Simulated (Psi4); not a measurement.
# PF3 (phosphorus trifluoride): B3LYP/6-31G(d) (spherical functions)

What is the vertical electron affinity of PF3 (phosphorus trifluoride) at B3LYP/6-31G* (spherical functions)? The job is set up through a QCSchema input.

Program for the calculation: Psi4 1.11.

1 further run of the same task is left out (set aside as unsound or not needed).

**The experiment to reproduce.**

From NIST CCCBDB, for the gas: dipole moment 1.03 D.

The runs below are set against these values where they give the same quantity.

**1. The system as given**

PF3 has 4 atoms, charge 0, and is taken as a singlet. As SMILES, `FP(F)F`. The shape is that of a PBE0-D4/def2-TZVP optimisation.

Bond lengths: F1–P2 1.572 Å, P2–F3 1.572 Å, P2–F4 1.572 Å. Angles: F1–P2–F3 97.6°, F1–P2–F4 97.6°, F3–P2–F4 97.6°.

**2. Energy and forces at B3LYP/6-31G(d) (spherical functions)**

The input, f3p.json:

```json
{
 "schema_name": "qcschema_input",
 "schema_version": 1,
 "molecule": {
  "schema_name": "qcschema_molecule",
  "schema_version": 2,
  "symbols": ["F", "P", "F", "F"],
  "geometry": [1.57678748, -1.25326637, 1.6525655, -0.56219352, 0.59450784, 0.74133956, -2.00670017, -1.31619425, -1.01459396, 0.99210622, 1.97514175, -1.37950007],
  "molecular_charge": 0,
  "molecular_multiplicity": 1,
  "fix_symmetry": "c1"
 },
 "driver": "gradient",
 "model": {
  "method": "b3lyp",
  "basis": "6-31G*"
 },
 "keywords": {
  "reference": "rks",
  "puream": true,
  "e_convergence": 1e-09,
  "d_convergence": 1e-08,
  "scf_type": "pk",
  "dft_radial_points": 99,
  "dft_spherical_points": 590,
  "scf_properties": ["LOWDIN_CHARGES", "DIPOLE", "WIBERG_LOWDIN_INDICES"]
 }
}
```

Run with:

```sh
$ psi4 --qcschema f3p.json -n 1 --memory 1600MB
```

stdout, cut to the lines that bear on the results:

```text
[...]
  Running in c1 symmetry.
[...]
  Nuclear repulsion =  190.762092295132391
[...]
  Multiplicity = 1
[...]
  Nalpha       = 21
  Nbeta        = 21
[...]
    Number of basis functions: 60
[...]
   @RKS iter   1:  -640.86737361442420   -1.93729e-01   8.65169e-03 ADIIS/DIIS
[...]
   @RKS iter  10:  -640.94942547777475   -3.41061e-13   6.79385e-10 DIIS
[...]
    Orbital Energies [Eh]
    ---------------------
    Doubly Occupied:
       1A    -77.240525     2A    -24.724076     3A    -24.724022
       4A    -24.724006     5A     -6.700629     6A     -4.864015
       7A     -4.864014     8A     -4.856724     9A     -1.272493
      10A     -1.219345    11A     -1.219322    12A     -0.666698
      13A     -0.552800    14A     -0.552792    15A     -0.519184
      16A     -0.476893    17A     -0.476886    18A     -0.438878
      19A     -0.438866    20A     -0.424191    21A     -0.317075
[...]
  @RKS Final Energy:  -640.94942547777475
   => Energetics <=
    Nuclear Repulsion Energy =            190.7620922951323905
    One-Electron Energy =               -1269.2743816988745493
    Two-Electron Energy =                 481.7835413824378747
    DFT Exchange-Correlation Energy =     -44.2206774564704475
    Empirical Dispersion Energy =           0.0000000000000000
    VV10 Nonlocal Energy =                  0.0000000000000000
    Total Energy =                       -640.9494254777747528
[...]
 Multipole Moments:
 ------------------------------------------------------------------------------------
     Multipole            Electronic (a.u.)      Nuclear  (a.u.)        Total (a.u.)
 ------------------------------------------------------------------------------------
 L = 1.  Multiply by 2.5417464519 to convert [e a0] to [Debye]
 Dipole X            :         -0.0357324           -0.1588038           -0.1945363
 Dipole Y            :          0.0379308            0.1679184            0.2058491
 Dipole Z            :          0.0473078            0.2094209            0.2567287
 Magnitude           :                                                    0.3822667
[...]
  -Total Gradient:
     Atom            X                  Y                   Z
    ------   -----------------  -----------------  -----------------
       1       -0.013769468407     0.011792180134    -0.006599975988
       2        0.013682976332    -0.014415396906    -0.017977718955
       3        0.009977579486     0.012207949409     0.011037838060
       4       -0.009911594893    -0.009628801121     0.013545410592
[...]
```

The result, in JSON:

```text
{
 "driver": "gradient",
 "model": {
  "method": "b3lyp",
  "basis": "6-31G*"
 },
 "success": true,
 "return_result": [-0.013769468406645419, 0.011792180133725405, -0.006599975987784584, 0.0136829763322453, -0.014415396905880479, -0.01797771895512612, 0.009977579485931184, 0.012207949409382163, 0.011037838059651361, -0.009911594893220577, -0.009628801121327094, 0.013545410592034596],
 "properties": {
  "calcinfo_nbasis": 60,
  "calcinfo_nmo": 60,
  "calcinfo_nalpha": 21,
  "calcinfo_nbeta": 21,
  "calcinfo_natom": 4,
  "nuclear_repulsion_energy": 190.7620922951324,
  "return_energy": -640.9494254777748,
  "return_gradient": [-0.013769468406645419, 0.011792180133725405, -0.006599975987784584, 0.0136829763322453, -0.014415396905880479, -0.01797771895512612, 0.009977579485931184, 0.012207949409382163, 0.011037838059651361, -0.009911594893220577, -0.009628801121327094, 0.013545410592034596],
  "scf_one_electron_energy": -1269.2743816988745,
  "scf_two_electron_energy": 481.7835413824379,
  "scf_xc_energy": -44.22067745647045,
  "scf_dipole_moment": [-0.1945362911768408, 0.20584913974576968, 0.2567286714639735],
  "scf_total_energy": -640.9494254777748,
  "scf_total_gradient": [-0.013769468406645419, 0.011792180133725405, -0.006599975987784584, 0.0136829763322453, -0.014415396905880479, -0.01797771895512612, 0.009977579485931184, 0.012207949409382163, 0.011037838059651361, -0.009911594893220577, -0.009628801121327094, 0.013545410592034596],
  "scf_iterations": 10
 }
}
```

It took 5.4 s on 1 thread of Intel Xeon 6975P-C (Granite Rapids), shared host; peak memory 0.58 GiB.

**3. The doublet anion: the energy at UB3LYP/6-31G(d) (spherical functions)**

The input, f3p.json:

```json
{
 "schema_name": "qcschema_input",
 "schema_version": 1,
 "molecule": {
  "schema_name": "qcschema_molecule",
  "schema_version": 2,
  "symbols": ["F", "P", "F", "F"],
  "geometry": [1.57678748, -1.25326637, 1.6525655, -0.56219352, 0.59450784, 0.74133956, -2.00670017, -1.31619425, -1.01459396, 0.99210622, 1.97514175, -1.37950007],
  "molecular_charge": -1,
  "molecular_multiplicity": 2,
  "fix_symmetry": "c1"
 },
 "driver": "energy",
 "model": {
  "method": "b3lyp",
  "basis": "6-31G*"
 },
 "keywords": {
  "reference": "uks",
  "puream": true,
  "e_convergence": 1e-09,
  "d_convergence": 1e-08,
  "scf_type": "pk",
  "dft_radial_points": 99,
  "dft_spherical_points": 590,
  "maxiter": 100,
  "scf_properties": ["LOWDIN_CHARGES", "QUADRUPOLE", "MULLIKEN_CHARGES"]
 }
}
```

Run with:

```sh
$ psi4 --qcschema f3p.json -n 1 --memory 1600MB
```

stdout, cut to the lines that bear on the results:

```text
[...]
  Running in c1 symmetry.
[...]
  Nuclear repulsion =  190.762092295132391
[...]
  Multiplicity = 2
[...]
  Nalpha       = 22
  Nbeta        = 21
[...]
    Number of basis functions: 60
[...]
   @UKS iter   1:  -640.71967611447383   -4.60310e-02   9.94343e-03 ADIIS/DIIS
[...]
   @UKS iter  23:  -640.84339418771174    2.27374e-12   5.13115e-09 DIIS
[...]
   @S^2 Observed:                7.525975090E-01
[...]
  @UKS Final Energy:  -640.84339418771174
   => Energetics <=
    Nuclear Repulsion Energy =            190.7620922951323905
    One-Electron Energy =               -1281.0058720761630866
    Two-Electron Energy =                 493.9041812588208700
    DFT Exchange-Correlation Energy =     -44.5037956655018974
    Empirical Dispersion Energy =           0.0000000000000000
    VV10 Nonlocal Energy =                  0.0000000000000000
    Total Energy =                       -640.8433941877117377
[...]
 Multipole Moments:
 ------------------------------------------------------------------------------------
     Multipole            Electronic (a.u.)      Nuclear  (a.u.)        Total (a.u.)
 ------------------------------------------------------------------------------------
 L = 1.  Multiply by 2.5417464519 to convert [e a0] to [Debye]
 Dipole X            :          0.4620638           -0.1588038            0.3032600
 Dipole Y            :         -0.5069133            0.1679184           -0.3389949
 Dipole Z            :         -0.7753937            0.2094209           -0.5659728
 Magnitude           :                                                    0.7260919
 L = 2.  Multiply by 1.3450342976 to convert [e a0^2] to [Debye ang]
 Quadrupole XX       :        -96.9184205           71.9470256          -24.9713949
 Quadrupole XY       :        -20.2213675           18.8941627           -1.3272048
[...]
  Mulliken Charges: (a.u.)
   Center  Symbol    Alpha    Beta     Spin     Total
       1     F     4.72312  4.69861  0.02451 -0.42173
       2     P     7.87828  6.91531  0.96297  0.20641
       3     F     4.69931  4.69305  0.00626 -0.39235
       4     F     4.69929  4.69303  0.00626 -0.39232
   Total alpha = 22.00000, Total beta = 21.00000, Total charge = -1.00000
  Lowdin Charges: (a.u.)
   Center  Symbol    Alpha    Beta     Spin     Total
       1     F     4.69986  4.64723  0.05262 -0.34709
       2     P     7.87373  7.06112  0.81261  0.06516
[...]
```

The result, in JSON:

```text
{
 "driver": "energy",
 "model": {
  "method": "b3lyp",
  "basis": "6-31G*"
 },
 "success": true,
 "return_result": -640.8433941877117,
 "properties": {
  "calcinfo_nbasis": 60,
  "calcinfo_nmo": 60,
  "calcinfo_nalpha": 22,
  "calcinfo_nbeta": 21,
  "calcinfo_natom": 4,
  "nuclear_repulsion_energy": 190.7620922951324,
  "return_energy": -640.8433941877117,
  "scf_one_electron_energy": -1281.005872076163,
  "scf_two_electron_energy": 493.90418125882087,
  "scf_xc_energy": -44.5037956655019,
  "scf_dipole_moment": [0.30325996357248103, -0.338994878564022, -0.5659728479432761],
  "scf_total_energy": -640.8433941877117,
  "scf_iterations": 23
 }
}
```

It took 11 s on 1 thread of Intel Xeon 6975P-C (Granite Rapids), shared host; peak memory 0.58 GiB.

**4. Summary of results**

At B3LYP/6-31G* (spherical functions):

```
                                         quantity          value
                        singlet PF3: total energy  -640.94943 Eh
                       singlet PF3: dipole moment         0.97 D
                         singlet PF3: HOMO energy       -8.63 eV
                         singlet PF3: LUMO energy        0.15 eV
                       singlet PF3: HOMO–LUMO gap        8.78 eV
            singlet PF3: largest force on an atom     1.378 eV/Å
                      doublet anion: total energy  -640.84339 Eh
doublet anion: HOMO energy (highest over α and β)        5.63 eV
 doublet anion: LUMO energy (lowest over α and β)        7.28 eV
                              doublet anion: ⟨S²⟩          0.753
vertical electron affinity (to the doublet anion)      -2.885 eV
```

What this shows: The anion lies 2.89 eV (278 kJ/mol) above the neutral: the electron isn't bound at this level, and such a value depends on the basis. Without diffuse functions anions come out too high. The largest force (singlet PF3) is 1.38 eV/Å: the shape isn't a stationary point for this species at this level. At B3LYP/6-31G*: The measured dipole moment is 1.03 D (NIST CCCBDB); the computed value is 0.06 D (6 %) too low. The HOMO (doublet anion) lies at positive energy, 5.63 eV; only total energies tell whether the electron is bound.
